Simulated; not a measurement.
**BNH (doublet): PBE-QIDH, RPA-PBE over a scan of the distance B1–N2, 6-31G**

How well do these functionals follow the top wave-function level for BNH (doublet) over a scan of the distance B1–N2?

Computed with an electronic-structure code, Gaussian basis. Level: 6-31G, all electrons in the functionals, frozen cores in the correlation of double hybrids and RPA.

The runs, in order: PBE-QIDH, RPA-PBE, at 0.986 Å; 1.098 Å; 1.234 Å; 1.384 Å; 1.525 Å; 1.711 Å; 1.951 Å; 2.320 Å; 2.704 Å; 3.354 Å; 4.209 Å.

24 further runs of the same task are left out: 5 for a known fault of the program, 16 that didn't finish, 3 set aside as unsound or not needed.

## Step 1: What is computed

The geometry derives from a PBE0/def2-TZVP stationary point (not a proven minimum). One bond is set to the value named and the two fragments are kept rigid.

3 atoms, charge 0, spin multiplicity 2.

Atoms are counted from 1 here; the program's logs count them from 0.

Bond lengths: B1–N2 1.234 Å, N2–H3 0.993 Å. Angles: B1–N2–H3 180.0°.

No dispersion term is added.

The geometry shown and the zero of energy belong to the point 1.234 Å. The yardstick, FCI, and other wave-function levels (R restricted, U unrestricted, valence and pair active spaces) come from earlier runs.

## Step 2: PBE-QIDH, 0.986 Å

Input file in.yaml:

```yaml
crystal:
  periodic: [false, false, false]
  atoms:
    - {symbol: B, position_ang: [0.000000, 0.000000, -0.988213]}
    - {symbol: N, position_ang: [0.000000, 0.000000, -0.002213]}
    - {symbol: H, position_ang: [0.000000, 0.000000, 0.990426]}
basis:
  gaussian: {orbitals: 6-31G}
magnetization: {spin_polarized: true, initial_magnetization: 1}
hamiltonian: {xc: {name: PBE-QIDH}}
correlation: {electrons: outside_noble_gas}
```

The run is started by

```console
dft run in.yaml --threads 1 --pin off --events-out ev --progress --plain --max-ram 2393MiB
```

The program printed:

```text
Functional definition: PBE-QIDH
  name "PBE-QIDH"
  cite "Brémond, Sancho-García, Pérez-Jiménez & Adamo, J. Chem. Phys. 141, 031101 (2014) doi:10.1063/1.4890314"
  cite "Perdew, Burke & Ernzerhof, Phys. Rev. Lett. 77, 3865 (1996) doi:10.1103/PhysRevLett.77.3865"
  parameter a = 3^(-1/3)
  parameter c = 1/3
  exchange = (1 - a)*pbe_x + a*exact_x
  correlation = (1 - c)*pbe_c + c*(mp2_os + mp2_ss)
290 factors; integrals over basis functions are off by at most 1.5e-4 eV
mean field evaluation 1: about -2164.5960 eV, gradient 3.2e1 eV
mean field evaluation 2: about -2164.6011 eV, gradient 3.2e1 eV
mean field evaluation 4: about -2168.6599 eV, gradient 1.8e0 eV
mean field evaluation 8: about -2168.7058 eV, gradient 1.1e-1 eV
mean field evaluation 16: about -2168.7062 eV, gradient 1.3e-6 eV
mean field -2168.70616307 eV, -79.6984814909 hartree, gradient 1.3e-6 eV, S^2 0.764123; 0 other end points of the search recorded, 0 dependent functions left out
2 core orbitals not correlated: weight in the atoms' cores, before any rotation towards them, 1.000 or more for the frozen orbitals, at most 0.000 for the correlated occupied ones
reference -2168.70616950 eV, -79.6984817273 hartree; 5, 4 occupied and 13, 14 virtual orbitals, 290 factors
second order -4.13991339 eV of doubles, -0.00000000 eV of singles
Total energy: -2170.08614063 eV, -79.7491947309 hartree
```

Wall time 0.42 s (1 thread of Arm Neoverse V2, shared host).

From the report: ⟨S²⟩ of the determinant 0.764 (pure doublet: 0.75).

## Step 3: PBE-QIDH, 1.098 Å

Input file in.yaml:

```yaml
crystal:
  periodic: [false, false, false]
  atoms:
    - {symbol: B, position_ang: [0.000000, 0.000000, 1.062880]}
    - {symbol: N, position_ang: [0.000000, 0.000000, -0.035120]}
    - {symbol: H, position_ang: [0.000000, 0.000000, -1.027759]}
basis:
  gaussian: {orbitals: 6-31G}
magnetization: {spin_polarized: true, initial_magnetization: 1}
hamiltonian: {xc: {name: PBE-QIDH}}
correlation: {electrons: outside_noble_gas}
```

Launched as before.

The program printed, shortened:

```text
Functional definition: PBE-QIDH
  name "PBE-QIDH"
  cite "Brémond, Sancho-García, Pérez-Jiménez & Adamo, J. Chem. Phys. 141, 031101 (2014) doi:10.1063/1.4890314"
  cite "Perdew, Burke & Ernzerhof, Phys. Rev. Lett. 77, 3865 (1996) doi:10.1103/PhysRevLett.77.3865"
[...]
290 factors; integrals over basis functions are off by at most 1.6e-4 eV
[...]
mean field -2172.32346241 eV, -79.8314147897 hartree, gradient 2.4e-6 eV, S^2 0.773674; 0 other end points of the search recorded, 0 dependent functions left out
2 core orbitals not correlated: weight in the atoms' cores, before any rotation towards them, 1.000 or more for the frozen orbitals, at most 0.000 for the correlated occupied ones
reference -2172.32346873 eV, -79.8314150223 hartree; 5, 4 occupied and 13, 14 virtual orbitals, 290 factors
second order -4.45887294 eV of doubles, -0.00000000 eV of singles
Total energy: -2173.80975972 eV, -79.8860352084 hartree
```

Run time: 0.42 s. Hardware: 1 thread of Arm Neoverse V2, shared host.

From the report: ⟨S²⟩ of the determinant 0.774 (pure doublet: 0.75).

## Step 4: PBE-QIDH, 1.234 Å

Input file in.yaml:

```yaml
crystal:
  periodic: [false, false, false]
  atoms:
    - {symbol: B, position_ang: [0.000000, 0.000000, 1.153245]}
    - {symbol: N, position_ang: [0.000000, 0.000000, -0.080303]}
    - {symbol: H, position_ang: [0.000000, 0.000000, -1.072942]}
basis:
  gaussian: {orbitals: 6-31G}
magnetization: {spin_polarized: true, initial_magnetization: 1}
hamiltonian: {xc: {name: PBE-QIDH}}
correlation: {electrons: outside_noble_gas}
```

The command is unchanged.

The program printed, shortened:

```text
Functional definition: PBE-QIDH
  name "PBE-QIDH"
  cite "Brémond, Sancho-García, Pérez-Jiménez & Adamo, J. Chem. Phys. 141, 031101 (2014) doi:10.1063/1.4890314"
  cite "Perdew, Burke & Ernzerhof, Phys. Rev. Lett. 77, 3865 (1996) doi:10.1103/PhysRevLett.77.3865"
[...]
290 factors; integrals over basis functions are off by at most 1.8e-4 eV
[...]
mean field -2173.45969821 eV, -79.8731706854 hartree, gradient 1.3e-6 eV, S^2 0.799551; 0 other end points of the search recorded, 0 dependent functions left out
2 core orbitals not correlated: weight in the atoms' cores, before any rotation towards them, 1.000 or more for the frozen orbitals, at most 0.000 for the correlated occupied ones
reference -2173.45970452 eV, -79.8731709171 hartree; 5, 4 occupied and 13, 14 virtual orbitals, 290 factors
second order -4.85799811 eV of doubles, -0.00000000 eV of singles
Total energy: -2175.07903722 eV, -79.9326802963 hartree
```

Run time: 0.42 s. Hardware: 1 thread of Arm Neoverse V2, shared host.

From the report: ⟨S²⟩ of the determinant 0.800 (pure doublet: 0.75).

## Step 5: PBE-QIDH, 1.384 Å

Input file in.yaml:

```yaml
crystal:
  periodic: [false, false, false]
  atoms:
    - {symbol: B, position_ang: [0.000000, 0.000000, 1.253546]}
    - {symbol: N, position_ang: [0.000000, 0.000000, -0.130454]}
    - {symbol: H, position_ang: [0.000000, 0.000000, -1.123093]}
basis:
  gaussian: {orbitals: 6-31G}
magnetization: {spin_polarized: true, initial_magnetization: 1}
hamiltonian: {xc: {name: PBE-QIDH}}
correlation: {electrons: outside_noble_gas}
```

The command is unchanged.

The program printed, shortened:

```text
Functional definition: PBE-QIDH
  name "PBE-QIDH"
  cite "Brémond, Sancho-García, Pérez-Jiménez & Adamo, J. Chem. Phys. 141, 031101 (2014) doi:10.1063/1.4890314"
  cite "Perdew, Burke & Ernzerhof, Phys. Rev. Lett. 77, 3865 (1996) doi:10.1103/PhysRevLett.77.3865"
[...]
290 factors; integrals over basis functions are off by at most 1.9e-4 eV
[...]
mean field -2172.70136921 eV, -79.8453026087 hartree, gradient 2.9e-6 eV, S^2 0.892573; 2 other end points of the search recorded, 0 dependent functions left out
2 core orbitals not correlated: weight in the atoms' cores, before any rotation towards them, 1.000 or more for the frozen orbitals, at most 0.000 for the correlated occupied ones
reference -2172.70137591 eV, -79.8453028548 hartree; 5, 4 occupied and 13, 14 virtual orbitals, 290 factors
second order -5.23032265 eV of doubles, -0.00000000 eV of singles
Total energy: -2174.44481680 eV, -79.9093731256 hartree
```

Run time: 0.72 s. Hardware: 1 thread of Arm Neoverse V2, shared host.

From the report: ⟨S²⟩ of the determinant 0.893 (pure doublet: 0.75).

From 1.234 Å: +61.2 kJ/mol.

## Step 6: PBE-QIDH, 1.525 Å

Input file in.yaml:

```yaml
crystal:
  periodic: [false, false, false]
  atoms:
    - {symbol: B, position_ang: [0.000000, 0.000000, 1.347546]}
    - {symbol: N, position_ang: [0.000000, 0.000000, -0.177454]}
    - {symbol: H, position_ang: [0.000000, 0.000000, -1.170093]}
basis:
  gaussian: {orbitals: 6-31G}
magnetization: {spin_polarized: true, initial_magnetization: 1}
hamiltonian: {xc: {name: PBE-QIDH}}
correlation: {electrons: outside_noble_gas}
```

Launched as before.

The program printed, shortened:

```text
Functional definition: PBE-QIDH
  name "PBE-QIDH"
  cite "Brémond, Sancho-García, Pérez-Jiménez & Adamo, J. Chem. Phys. 141, 031101 (2014) doi:10.1063/1.4890314"
  cite "Perdew, Burke & Ernzerhof, Phys. Rev. Lett. 77, 3865 (1996) doi:10.1103/PhysRevLett.77.3865"
[...]
290 factors; integrals over basis functions are off by at most 2.2e-4 eV
[...]
mean field -2171.23504658 eV, -79.7914162457 hartree, gradient 1.3e-6 eV, S^2 1.148047; 5 other end points of the search recorded, 0 dependent functions left out
2 core orbitals not correlated: weight in the atoms' cores, before any rotation towards them, 1.000 or more for the frozen orbitals, at most 0.000 for the correlated occupied ones
reference -2171.23505406 eV, -79.7914165207 hartree; 5, 4 occupied and 13, 14 virtual orbitals, 290 factors
second order -5.22714061 eV of doubles, -0.00000000 eV of singles
Total energy: -2172.97743426 eV, -79.8554478121 hartree
```

It took 1.1 s on 1 thread of Arm Neoverse V2, shared host.

From the report: ⟨S²⟩ of the determinant 1.148 (pure doublet: 0.75).

From 1.234 Å: +202.8 kJ/mol.

## Step 7: PBE-QIDH, 1.711 Å

Input file in.yaml:

```yaml
crystal:
  periodic: [false, false, false]
  atoms:
    - {symbol: B, position_ang: [0.000000, 0.000000, 1.471546]}
    - {symbol: N, position_ang: [0.000000, 0.000000, -0.239454]}
    - {symbol: H, position_ang: [0.000000, 0.000000, -1.232093]}
basis:
  gaussian: {orbitals: 6-31G}
magnetization: {spin_polarized: true, initial_magnetization: 1}
hamiltonian: {xc: {name: PBE-QIDH}}
correlation: {electrons: outside_noble_gas}
```

Same command.

The program printed, shortened:

```text
Functional definition: PBE-QIDH
  name "PBE-QIDH"
  cite "Brémond, Sancho-García, Pérez-Jiménez & Adamo, J. Chem. Phys. 141, 031101 (2014) doi:10.1063/1.4890314"
  cite "Perdew, Burke & Ernzerhof, Phys. Rev. Lett. 77, 3865 (1996) doi:10.1103/PhysRevLett.77.3865"
[...]
290 factors; integrals over basis functions are off by at most 2.7e-4 eV
[...]
mean field -2170.28005708 eV, -79.7563210290 hartree, gradient 7.5e-6 eV, S^2 0.765291; 7 other end points of the search recorded, 0 dependent functions left out
2 core orbitals not correlated: weight in the atoms' cores, before any rotation towards them, 1.000 or more for the frozen orbitals, at most 0.000 for the correlated occupied ones
reference -2170.28006334 eV, -79.7563212591 hartree; 5, 4 occupied and 13, 14 virtual orbitals, 290 factors
second order -4.14070460 eV of doubles, -0.00000000 eV of singles
Total energy: -2171.66029821 eV, -79.8070439549 hartree
```

Run time: 2.5 s. Hardware: 1 thread of Arm Neoverse V2, shared host.

From the report: ⟨S²⟩ of the determinant 0.765 (pure doublet: 0.75).

From 1.234 Å: +329.9 kJ/mol.

## Step 8: PBE-QIDH, 1.951 Å

Input file in.yaml:

```yaml
crystal:
  periodic: [false, false, false]
  atoms:
    - {symbol: B, position_ang: [0.000000, 0.000000, 1.631546]}
    - {symbol: N, position_ang: [0.000000, 0.000000, -0.319454]}
    - {symbol: H, position_ang: [0.000000, 0.000000, -1.312093]}
basis:
  gaussian: {orbitals: 6-31G}
magnetization: {spin_polarized: true, initial_magnetization: 1}
hamiltonian: {xc: {name: PBE-QIDH}}
correlation: {electrons: outside_noble_gas}
```

Same command.

The program printed, shortened:

```text
Functional definition: PBE-QIDH
  name "PBE-QIDH"
  cite "Brémond, Sancho-García, Pérez-Jiménez & Adamo, J. Chem. Phys. 141, 031101 (2014) doi:10.1063/1.4890314"
  cite "Perdew, Burke & Ernzerhof, Phys. Rev. Lett. 77, 3865 (1996) doi:10.1103/PhysRevLett.77.3865"
[...]
290 factors; integrals over basis functions are off by at most 3.2e-4 eV
[...]
mean field -2168.99322546 eV, -79.7090308394 hartree, gradient 1.5e-6 eV, S^2 0.815898; 6 other end points of the search recorded, 0 dependent functions left out
2 core orbitals not correlated: weight in the atoms' cores, before any rotation towards them, 1.000 or more for the frozen orbitals, at most 0.000 for the correlated occupied ones
reference -2168.99323218 eV, -79.7090310863 hartree; 5, 4 occupied and 13, 14 virtual orbitals, 290 factors
second order -4.35953796 eV of doubles, -0.00000000 eV of singles
Total energy: -2170.44641150 eV, -79.7624344413 hartree
```

Run time: 0.78 s. Hardware: 1 thread of Arm Neoverse V2, shared host.

From the report: ⟨S²⟩ of the determinant 0.816 (pure doublet: 0.75).

From 1.234 Å: +447.0 kJ/mol.

## Step 9: PBE-QIDH, 2.320 Å

Input file in.yaml:

```yaml
crystal:
  periodic: [false, false, false]
  atoms:
    - {symbol: B, position_ang: [0.000000, 0.000000, 1.877546]}
    - {symbol: N, position_ang: [0.000000, 0.000000, -0.442454]}
    - {symbol: H, position_ang: [0.000000, 0.000000, -1.435093]}
basis:
  gaussian: {orbitals: 6-31G}
magnetization: {spin_polarized: true, initial_magnetization: 1}
hamiltonian: {xc: {name: PBE-QIDH}}
correlation: {electrons: outside_noble_gas}
```

Same command.

The program printed, shortened:

```text
Functional definition: PBE-QIDH
  name "PBE-QIDH"
  cite "Brémond, Sancho-García, Pérez-Jiménez & Adamo, J. Chem. Phys. 141, 031101 (2014) doi:10.1063/1.4890314"
  cite "Perdew, Burke & Ernzerhof, Phys. Rev. Lett. 77, 3865 (1996) doi:10.1103/PhysRevLett.77.3865"
[...]
290 factors; integrals over basis functions are off by at most 3.5e-4 eV
[...]
mean field -2168.06566439 eV, -79.6749435985 hartree, gradient 2.9e-6 eV, S^2 1.648055; 9 other end points of the search recorded, 0 dependent functions left out
2 core orbitals not correlated: weight in the atoms' cores, before any rotation towards them, 1.000 or more for the frozen orbitals, at most 0.000 for the correlated occupied ones
reference -2168.06567131 eV, -79.6749438530 hartree; 5, 4 occupied and 13, 14 virtual orbitals, 290 factors
second order -2.81327490 eV of doubles, -0.00000000 eV of singles
Total energy: -2169.00342961 eV, -79.7094058349 hartree
```

It took 1.4 s on 1 thread of Arm Neoverse V2, shared host.

From the report: ⟨S²⟩ of the determinant 1.648 (pure doublet: 0.75). The determinant is far from a pure spin state, so its energy mixes those of several spin states (harmless only where they are near-degenerate, as at dissociation).

From 1.234 Å: +586.2 kJ/mol.

## Step 10: PBE-QIDH, 2.704 Å

Input file in.yaml:

```yaml
crystal:
  periodic: [false, false, false]
  atoms:
    - {symbol: B, position_ang: [0.000000, 0.000000, 2.133546]}
    - {symbol: N, position_ang: [0.000000, 0.000000, -0.570454]}
    - {symbol: H, position_ang: [0.000000, 0.000000, -1.563093]}
basis:
  gaussian: {orbitals: 6-31G}
magnetization: {spin_polarized: true, initial_magnetization: 1}
hamiltonian: {xc: {name: PBE-QIDH}}
correlation: {electrons: outside_noble_gas}
```

Launched as before.

The program printed, shortened:

```text
Functional definition: PBE-QIDH
  name "PBE-QIDH"
  cite "Brémond, Sancho-García, Pérez-Jiménez & Adamo, J. Chem. Phys. 141, 031101 (2014) doi:10.1063/1.4890314"
  cite "Perdew, Burke & Ernzerhof, Phys. Rev. Lett. 77, 3865 (1996) doi:10.1103/PhysRevLett.77.3865"
[...]
290 factors; integrals over basis functions are off by at most 3.7e-4 eV
[...]
mean field -2167.94763454 eV, -79.6706060816 hartree, gradient 5.5e-6 eV, S^2 1.740063; 10 other end points of the search recorded, 0 dependent functions left out
2 core orbitals not correlated: weight in the atoms' cores, before any rotation towards them, 1.000 or more for the frozen orbitals, at most 0.000 for the correlated occupied ones
reference -2167.94764132 eV, -79.6706063308 hartree; 5, 4 occupied and 13, 14 virtual orbitals, 290 factors
second order -2.52980823 eV of doubles, -0.00000000 eV of singles
Total energy: -2168.79091073 eV, -79.7015959100 hartree
```

Run time: 1.8 s. Hardware: 1 thread of Arm Neoverse V2, shared host.

From the report: ⟨S²⟩ of the determinant 1.740 (pure doublet: 0.75). The determinant is far from a pure spin state, so its energy mixes those of several spin states (harmless only where they are near-degenerate, as at dissociation).

From 1.234 Å: +606.7 kJ/mol.

## Step 11: PBE-QIDH, 3.354 Å

Input file in.yaml:

```yaml
crystal:
  periodic: [false, false, false]
  atoms:
    - {symbol: B, position_ang: [0.000000, 0.000000, 2.566880]}
    - {symbol: N, position_ang: [0.000000, 0.000000, -0.787120]}
    - {symbol: H, position_ang: [0.000000, 0.000000, -1.779759]}
basis:
  gaussian: {orbitals: 6-31G}
magnetization: {spin_polarized: true, initial_magnetization: 1}
hamiltonian: {xc: {name: PBE-QIDH}}
correlation: {electrons: outside_noble_gas}
```

Same command.

The program printed, shortened:

```text
Functional definition: PBE-QIDH
  name "PBE-QIDH"
  cite "Brémond, Sancho-García, Pérez-Jiménez & Adamo, J. Chem. Phys. 141, 031101 (2014) doi:10.1063/1.4890314"
  cite "Perdew, Burke & Ernzerhof, Phys. Rev. Lett. 77, 3865 (1996) doi:10.1103/PhysRevLett.77.3865"
[...]
290 factors; integrals over basis functions are off by at most 3.9e-4 eV
[...]
mean field -2167.88345715 eV, -79.6682476062 hartree, gradient 2.2e-6 eV, S^2 1.756250; 7 other end points of the search recorded, 0 dependent functions left out
2 core orbitals not correlated: weight in the atoms' cores, before any rotation towards them, 1.000 or more for the frozen orbitals, at most 0.000 for the correlated occupied ones
reference -2167.88346408 eV, -79.6682478608 hartree; 5, 4 occupied and 13, 14 virtual orbitals, 290 factors
second order -2.45737292 eV of doubles, -0.00000000 eV of singles
Total energy: -2168.70258839 eV, -79.6983501238 hartree
```

Run time: 1.6 s. Hardware: 1 thread of Arm Neoverse V2, shared host.

From the report: ⟨S²⟩ of the determinant 1.756 (pure doublet: 0.75). The determinant is far from a pure spin state, so its energy mixes those of several spin states (harmless only where they are near-degenerate, as at dissociation).

From 1.234 Å: +615.2 kJ/mol.

## Step 12: PBE-QIDH, 4.209 Å

Input file in.yaml:

```yaml
crystal:
  periodic: [false, false, false]
  atoms:
    - {symbol: B, position_ang: [0.000000, 0.000000, -3.136880]}
    - {symbol: N, position_ang: [0.000000, 0.000000, 1.072120]}
    - {symbol: H, position_ang: [0.000000, 0.000000, 2.064759]}
basis:
  gaussian: {orbitals: 6-31G}
magnetization: {spin_polarized: true, initial_magnetization: 1}
hamiltonian: {xc: {name: PBE-QIDH}}
correlation: {electrons: outside_noble_gas}
```

Launched as before.

The program printed, shortened:

```text
Functional definition: PBE-QIDH
  name "PBE-QIDH"
  cite "Brémond, Sancho-García, Pérez-Jiménez & Adamo, J. Chem. Phys. 141, 031101 (2014) doi:10.1063/1.4890314"
  cite "Perdew, Burke & Ernzerhof, Phys. Rev. Lett. 77, 3865 (1996) doi:10.1103/PhysRevLett.77.3865"
[...]
290 factors; integrals over basis functions are off by at most 4.1e-4 eV
[...]
mean field -2167.84420838 eV, -79.6668052405 hartree, gradient 1.7e-8 eV, S^2 1.756899; 7 other end points of the search recorded, 0 dependent functions left out
2 core orbitals not correlated: weight in the atoms' cores, before any rotation towards them, 1.000 or more for the frozen orbitals, at most 0.000 for the correlated occupied ones
reference -2167.84421584 eV, -79.6668055145 hartree; 5, 4 occupied and 13, 14 virtual orbitals, 290 factors
second order -2.43915075 eV of doubles, -0.00000000 eV of singles
Total energy: -2168.65726609 eV, -79.6966845601 hartree
```

Run time: 2 s. Hardware: 1 thread of Arm Neoverse V2, shared host.

From the report: ⟨S²⟩ of the determinant 1.757 (pure doublet: 0.75). The determinant is far from a pure spin state, so its energy mixes those of several spin states (harmless only where they are near-degenerate, as at dissociation).

From 1.234 Å: +619.6 kJ/mol.

## Step 13: RPA-PBE, 0.986 Å

Input file in.yaml:

```yaml
crystal:
  periodic: [false, false, false]
  atoms:
    - {symbol: B, position_ang: [0.000000, 0.000000, -0.988213]}
    - {symbol: N, position_ang: [0.000000, 0.000000, -0.002213]}
    - {symbol: H, position_ang: [0.000000, 0.000000, 0.990426]}
basis:
  gaussian: {orbitals: 6-31G}
magnetization: {spin_polarized: true, initial_magnetization: 1}
hamiltonian: {xc: {name: PBE}}
correlation: {method: rpa, electrons: outside_noble_gas}
```

The command is unchanged.

The program printed, shortened:

```text
Functional definition: PBE
  name "PBE"
  cite "Perdew, Burke & Ernzerhof, Phys. Rev. Lett. 77, 3865 (1996) doi:10.1103/PhysRevLett.77.3865"
  parent pbe
[...]
290 factors; integrals over basis functions are off by at most 1.5e-4 eV
[...]
mean field -2171.46654699 eV, -79.7999237289 hartree, gradient 3.8e-6 eV, S^2 0.756851; 2 other end points of the search recorded, 0 dependent functions left out
2 core orbitals not correlated: weight in the atoms' cores, before any rotation towards them, 1.000 or more for the frozen orbitals, at most 0.000 for the correlated occupied ones
reference -2161.68642879 eV, -79.4405110144 hartree; 5, 4 occupied and 13, 14 virtual orbitals, 290 factors
Total energy: -2167.43022292 eV, -79.6515915553 hartree
```

It took 0.63 s on 1 thread of Arm Neoverse V2, shared host.

From the report: ⟨S²⟩ of the determinant 0.757 (pure doublet: 0.75).

## Step 14: RPA-PBE, 1.098 Å

Input file in.yaml:

```yaml
crystal:
  periodic: [false, false, false]
  atoms:
    - {symbol: B, position_ang: [0.000000, 0.000000, 1.062880]}
    - {symbol: N, position_ang: [0.000000, 0.000000, -0.035120]}
    - {symbol: H, position_ang: [0.000000, 0.000000, -1.027759]}
basis:
  gaussian: {orbitals: 6-31G}
magnetization: {spin_polarized: true, initial_magnetization: 1}
hamiltonian: {xc: {name: PBE}}
correlation: {method: rpa, electrons: outside_noble_gas}
```

The command is unchanged.

The program printed, shortened:

```text
Functional definition: PBE
  name "PBE"
  cite "Perdew, Burke & Ernzerhof, Phys. Rev. Lett. 77, 3865 (1996) doi:10.1103/PhysRevLett.77.3865"
  parent pbe
[...]
290 factors; integrals over basis functions are off by at most 1.6e-4 eV
[...]
mean field -2175.23816725 eV, -79.9385282172 hartree, gradient 6.6e-6 eV, S^2 0.760258; 2 other end points of the search recorded, 0 dependent functions left out
2 core orbitals not correlated: weight in the atoms' cores, before any rotation towards them, 1.000 or more for the frozen orbitals, at most 0.000 for the correlated occupied ones
reference -2165.27481323 eV, -79.5723817102 hartree; 5, 4 occupied and 13, 14 virtual orbitals, 290 factors
Total energy: -2171.36971323 eV, -79.7963651538 hartree
```

Run time: 0.63 s. Hardware: 1 thread of Arm Neoverse V2, shared host.

From the report: ⟨S²⟩ of the determinant 0.760 (pure doublet: 0.75).

[end of part 1 of 2]
